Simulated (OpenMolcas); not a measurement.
# BPBE/ANO-RCC-VDZP (DKH2) run of AlCl (SMILES [Al][Cl])

What is the energy change on altering one bond length of AlCl at BPBE/ANO-RCC-VDZP (DKH2)? 

Program for the calculation: OpenMolcas 26.06.

**Experimental background.**

For the free AlCl molecule, ultraviolet absorption in laser-ablated gas cooled by helium puts the A¹Π(v′=0) ← X¹Σ⁺(v=0) Q branch of Al³⁵Cl, a peak of overlapping lines, at 38237.4877 ± 0.0005 cm⁻¹ [1]. Laser-induced fluorescence in a cryogenic buffer-gas beam used the same Q transitions, at a nominal wavelength of 261.5 nm [2]. A Dunham fit to the absorption data, which cover only the 0–0 and 1–1 bands, gives a minimum-to-minimum energy Tₑ of 38253.22 ± 0.02 cm⁻¹ [1]. The Q-branch peak lies about 16 cm⁻¹ below this, chiefly because the zero-point energy is smaller in the A state.

For the A state, the fit gives harmonic frequencies ωₑ of 452.54 ± 0.05 cm⁻¹ (Al³⁵Cl) and 447.19 ± 0.05 cm⁻¹ (Al³⁷Cl) [1]; anharmonicity puts the fundamentals about 11 cm⁻¹ lower. The rotational constants Bₑ are 0.24535 ± 0.00002 and 0.23958 ± 0.00002 cm⁻¹, respectively [1]. The equilibrium bond length is reported as 2.1220 Å [1], but Bₑ implies a bond about 0.002 Å longer, so the third decimal is doubtful.

For the a³Π₁ state, two experimental Tₑ values quoted from earlier work are 24593.84 and 24855.46 cm⁻¹ [1]. Their difference is close to the zero-point energy of the triplet state, so the higher value may refer to its v=0 level, counted from the ground-state minimum, rather than to its own minimum. The same two experiments give a³Π₁–a³Π₀ splittings of 65.84 and 62.36 cm⁻¹, and a³Π₂–a³Π₁ splittings of 64.16 and 64.29 cm⁻¹ [1]; the spread is thus much larger for the lower interval.

Sources

[1] "Spectroscopy on the $A^1\Pi \leftarrow X^1\Sigma^+$ Transition of Buffer-Gas Cooled AlCl" (2021, arXiv:2105.01211)
[2] "Low Duty Cycle Pulsed UV Technique for Spectroscopy of Aluminum Monochloride" (2024, arXiv:2406.03483)

The runs below aren't set against these values.

### 1 The structure to begin with

AlCl has 2 atoms, charge 0, and is taken as a singlet. SMILES: `[Al][Cl]`. Geometry: the measured bond length.

Bond lengths: Al1–Cl2 2.130 Å.

### 2 Energy and gradient at BPBE/ANO-RCC-VDZP (DKH2)

job.inp

```
* AlCl Kohn-Sham DFT

&GATEWAY
  Coord
  2
  angstrom
  Al       0.000000       0.000000       0.000000
  Cl       0.000000       0.000000       2.130113
  Basis=ANO-RCC-VDZP
  Group=NoSym

&SEWARD
  Relativistic=R02O02
  Expert

&SCF
  KSDFT=BPBE
  PrOrbitals=0

&ALASKA
```

Run with:

```
$ export MOLCAS_MEM=1860
$ pymolcas job.inp > job.log
```

The program printed:

```text
--- Start Module: gateway ---

                                              &GATEWAY

                       available to each process: 1.9 GB of memory, 1 thread

++    Symmetry information:
      ---------------------

                    Character Table for C1

                             E
                    a        1  x, y, xy, Rz, z, xz, Ry, yz, Rx, I
--

++    Basis set information:
      ----------------------

      Basis set label: AL.ANO-RCC...4S3P1D.

      Electronic valence basis set:
      ------------------
      Associated Effective Charge  13.000000 au
      Associated Actual Charge     13.000000 au
      Nuclear Model: Point charge

      Shell  nPrim  nBasis  Cartesian Spherical Contaminant
         s      17       4        X
         p      12       3        X
         d       5       1                 X

      Basis set label: CL.ANO-RCC...4S3P1D.

      Electronic valence basis set:
      ------------------
      Associated Effective Charge  17.000000 au
      Associated Actual Charge     17.000000 au
      Nuclear Model: Point charge

      Shell  nPrim  nBasis  Cartesian Spherical Contaminant
         s      17       4        X
         p      12       3        X
         d       5       1                 X
--

++    Molecular structure info:
      -------------------------

                    ************************************************
                    **** Cartesian Coordinates / bohr, angstrom ****
                    ************************************************

     Center  Label                x              y              z                     x              y              z
        1      AL1              0.000000       0.000000       0.000000              0.000000       0.000000       0.000000
        2      CL2              0.000000       0.000000       4.025330              0.000000       0.000000       2.130113
--

            Nuclear Potential Energy             54.90232844 au

--- Stop Module: gateway /rc=_RC_ALL_IS_WELL_ ---

--- Start Module: seward ---

                                              &SEWARD

                       available to each process: 1.9 GB of memory, 1 thread

 ###############################################################################
 ###    WARNING:  EXPERT option is ON!                                       ###
 ###############################################################################
               SEWARD will generate:
                  Multipole Moment integrals up to order  2
                  Kinetic Energy integrals
                  Nuclear Attraction integrals (point charge)
                  One-Electron Hamiltonian integrals
                  Velocity integrals
                  Relativistic Douglas-Kroll-Hess integrals:
                    - Parametrization         : OPT
                    - DKH order of Hamiltonian: 2
                    - DKH order of Properties : 2
                         - multipole moment operators
                         - electric potential operators
                         - contact operators
                  Orbital angular momentum around (  0.0000   0.0000   2.2722 )
                  Velocity quadrupole around (  0.0000   0.0000   2.2722 )
                  Atomic mean-field integrals
                  Two-Electron Repulsion integrals

                   Integrals are discarded if absolute value <: 1.00E-14
                   Integral cutoff threshold is set to       <: 1.00E-16

            Nuclear Potential Energy             54.90232844 au

      Basis set specifications :
      Symmetry species         a
      Basis functions           36

--- Stop Module: seward /rc=_RC_ALL_IS_WELL_ ---
--- Module seward spent 1 second ---

--- Start Module: scf ---

                                                &SCF

                       available to each process: 1.9 GB of memory, 1 thread

 ###############################################################################
 ###     Minimized-density-differences option turned off!                    ###
 ###############################################################################
++    Input section:
      --------------

      Header of the integral files:

      Cartesian coordinates in angstrom:
      -----------------------------------------------------
      No.  Label        X            Y            Z
      -----------------------------------------------------
       1   AL1        0.00000000   0.00000000   0.00000000
       2   CL2        0.00000000   0.00000000   2.13011300
      -----------------------------------------------------
      Nuclear repulsion energy =   54.90232844
--

++    Orbital specifications:
      -----------------------

      Symmetry species               1
                                     a
      Frozen orbitals                0
      Occupied orbitals             15
      Secondary orbitals            21
      Deleted orbitals               0
      Total number of orbitals      36
      Number of basis functions     36
--

      Molecular charge                           0.000

      Numerical integration parameters
      --------------------------------
      Radial quadrature type:                         MHL
      Size of radial grid:                            75
      Lebedev angular grid:                           29
      Angular grid pruned with the crowding factor:  3.00E+00
                                 and fading factor:  6.00E+00
      Screening threshold for integral computation:   1.00E-11
      Radial quadrature accuracy:                     1.00E-25
      Maximum batch size:                             128
      AO values are stored on disk
      The same grid will be used for all iterations.

      DFT functional specifications
      -----------------------------
      Using Libxc version: 6.2.2
      Please cite the following reference:
      S. Lehtola, C. Steigemann, M. J.T. Oliveira, and M. A.L. Marques.,  SoftwareX 7, 1–5 (2018) doi:10.1016/j.softx.2017.11.002

      * Becke 88
        - A. D. Becke.,  Phys. Rev. A 38, 3098 (1988) doi:10.1103/PhysRevA.38.3098
      * Perdew, Burke & Ernzerhof
        - J. P. Perdew, K. Burke, and M. Ernzerhof.,  Phys. Rev. Lett. 77, 3865 (1996) doi:10.1103/PhysRevLett.77.3865
        - J. P. Perdew, K. Burke, and M. Ernzerhof.,  Phys. Rev. Lett. 78, 1396 (1997) doi:10.1103/PhysRevLett.78.1396

++    Optimization specifications:
      ----------------------------

      SCF Algorithm: Conventional
      D(i)-D(i-1) density differences are used
      Number of density matrices in core                 5
      Maximum number of NDDO SCF iterations            400
      Maximum number of HF SCF iterations              400
      Threshold for SCF energy change             1.00E-09
      Threshold for density matrix                1.00E-04
      Threshold for Fock matrix                   1.50E-04
      Threshold for linear dependence             1.00E-09
      Threshold at which DIIS is turned on        1.50E-01
      Maximum depth in the DIIS procedure                5
      Maximum depth in the BFGS Hessian update          30
      Threshold at which QNR/C2DIIS is turned on  7.50E-02
      Threshold for Norm(delta) (QNR/C2DIIS)      1.00E-03
      All orbitals punched on: SCFORB
--

      Input vectors read from INPORB
      Orbital file label: *Guess orbitals

++ Convergence information
                                   BPBE       iterations: Energy and convergence statistics

Iter     Tot. BPBE       One-elec.       Two-elec.     Energy      Max Dij or  Max Fij      DNorm      TNorm      AccCon     Time
         Energy          Energy          Energy        Change      Delta Norm                                                in Sec.
   1  -704.420342958 -1131.482772864   372.160101470   0.00E+00    2.35E-01*   8.27E-02*    7.80E+00   1.20E+02   None         0.
   2  -704.425709504 -1131.638813358   372.310775418  -5.37E-03*   1.13E-01*   3.71E-02*    1.36E+00   1.20E+02   EDIIS        0.
   3  -704.476449955 -1132.436142635   373.057364245  -5.07E-02*   1.00E-01*   1.08E-02*    4.47E-01   1.20E+02   c2DIIS       0.
   4  -704.479688193 -1130.918039688   371.536023060  -3.24E-03*   1.13E-02*   6.91E-03*    3.50E-01   1.20E+02   c2DIIS       0.
   5  -704.483074374 -1131.790117499   372.404714690  -3.39E-03*   2.73E-03*   6.63E-04*    4.35E-02   1.20E+02   QNRc2DIIS    0.
   6  -704.483076968 -1131.746586133   372.361180730  -2.59E-06*   1.18E-03*   3.16E-04*    1.36E-02   1.20E+02   QNRc2DIIS    0.
   7  -704.483078425 -1131.774840527   372.389433667  -1.46E-06*   5.61E-04    2.03E-04*    4.31E-03   1.20E+02   QNRc2DIIS    0.
   8  -704.483078863 -1131.769317668   372.383910370  -4.38E-07*   4.32E-05    1.31E-05     2.73E-03   1.20E+02   QNRc2DIIS    0.
   9  -704.483078865 -1131.768722642   372.383315341  -2.44E-09*   9.06E-06    4.45E-06     1.81E-04   1.20E+02   QNRc2DIIS    0.
  10  -704.483078866 -1131.768790996   372.383383695  -1.77E-10    4.57E-07    2.48E-07     4.56E-05   1.20E+02   QNRc2DIIS    0.

       Convergence after  10 Iterations
--

 *****************************************************************************************************************************
 *                                             SCF/KS-DFT Program, Final results                                             *
 *                                                       Final Results                                                       *
 *****************************************************************************************************************************

::    Total KS-DFT energy                            -704.4830788655
      One-electron energy                           -1131.7687909956
      Two-electron energy                             372.3833836948
      Nuclear repulsion energy                         54.9023284353
      Kinetic energy (interpolated)                   714.5924277740
      Virial theorem                                    0.9858529862
      Total spin, S(S+1)                                0.0000000000
      Total spin, S                                     0.0000000000
      Max non-diagonal density matrix element           0.0000005391
      Max non-diagonal Fock matrix element              0.0000000346

      No orbitals printed

++    Molecular charges:
      ------------------

      Mulliken charges per centre
      ---------------------------

                AL1     CL2
      Total   12.7459 17.2541

      N-E      0.2541 -0.2541

      Total electronic charge=   30.000000

      Total            charge=   -0.000000
--

++    Static properties:
      ------------------

      LoProp Charges per center

                   AL1      CL2
      Nuclear     13.0000  17.0000
      Electronic -12.7150 -17.2850

      Total        0.2850  -0.2850
--

++    Natural Bond Order analysis
      ---------------------------
      Based on LoProp computed density
      -------------------------------------------------------------------------------------
      Atom A       Atom B       Bond Order
        AL1          CL2            0.729
      -------------------------------------------------------------------------------------
      NBO located      1.459 electrons involved in    1 bonds.
      NBO located      0.996 non-bonded electrons on atom AL1
      NBO located      0.998 non-bonded electrons on atom AL1
      NBO located      1.000 non-bonded electrons on atom AL1
      NBO located      1.000 non-bonded electrons on atom AL1
      NBO located      1.000 non-bonded electrons on atom AL1
      NBO located      1.000 non-bonded electrons on atom CL2
      NBO located      1.000 non-bonded electrons on atom CL2
      NBO located      1.000 non-bonded electrons on atom CL2
      NBO located      0.976 non-bonded electrons on atom CL2
      NBO located      0.976 non-bonded electrons on atom CL2
      NBO located      1.000 non-bonded electrons on atom CL2
      NBO located      1.000 non-bonded electrons on atom CL2
      The remaining    1.869 electrons are to be considered as diffuse
--

++    Molecular properties:
      ---------------------

      Charge (e):
                      =   -0.0000
      Dipole Moment (debye):
      Origin of the operator (angstrom)=    0.0000    0.0000    1.2024
                   X=  2.2305E-12               Y= -1.3137E-12               Z= -1.3445E+00           Total=  1.3445E+00
      Quadrupole Moment (debye*angstrom):
      Origin of the operator (angstrom)=    0.0000    0.0000    1.2024
                  XX= -2.4386E+01              XY= -1.8139E-13              XZ= -3.2238E-12              YY= -2.4386E+01
                  YZ=  1.5188E-12              ZZ= -2.7165E+01
      In traceless form (debye*angstrom)
                  XX=  1.3896E+00              XY= -2.7209E-13              XZ= -4.8357E-12              YY=  1.3896E+00
                  YZ=  2.2782E-12              ZZ= -2.7792E+00
--

--- Stop Module: scf /rc=_RC_ALL_IS_WELL_ ---
--- Module scf spent 1 second ---

--- Start Module: alaska ---

                                              &ALASKA

                       available to each process: 1.9 GB of memory, 1 thread

                     Threshold for contributions to the gradient: 1.000E-07

                    ********************************************
                    * Symmetry Adapted Cartesian Displacements *
                    ********************************************

           Irreducible representation : a
           Basis function(s) of irrep: x, y, xy, Rz, z, xz, Ry, yz, Rx, I

 Basis Label        Type   Center Phase
   1   AL1          x         1     1
   2   AL1          y         1     1
   3   AL1          z         1     1
   4   CL2          x         2     1
   5   CL2          y         2     1
   6   CL2          z         2     1

                     No automatic utilization of translational and rotational invariance of the energy is employed.

 Rotational correction to the DFT gradient is turned off due to close-to-degeneracy problems!

 DFT contribution computed for a moving grid.

 Conventional ERI gradients!

 **************************************************
 *              Molecular gradients               *
 **************************************************

  Irreducible representation: a
 ------------------------------------------------------------------------------------------
                              X                       Y                       Z
 ------------------------------------------------------------------------------------------
  AL1               1.08154982509345E-14   -4.65163156638787E-15    1.58122502228757E-02
  CL2              -1.08198757172063E-14    4.64816233119415E-15   -1.58122502228686E-02
 ------------------------------------------------------------------------------------------

--- Stop Module: alaska /rc=_RC_ALL_IS_WELL_ ---
--- Module alaska spent 2 seconds ---

.##################.
.# Happy landing! #.
.##################.

    Timing: Wall=6.13 User=5.39 System=0.74
```

Run time: 6.6 s. Hardware: 1 thread of Arm Neoverse V1, shared host; peak memory 0.38 GiB.

[end of part 1 of 2]
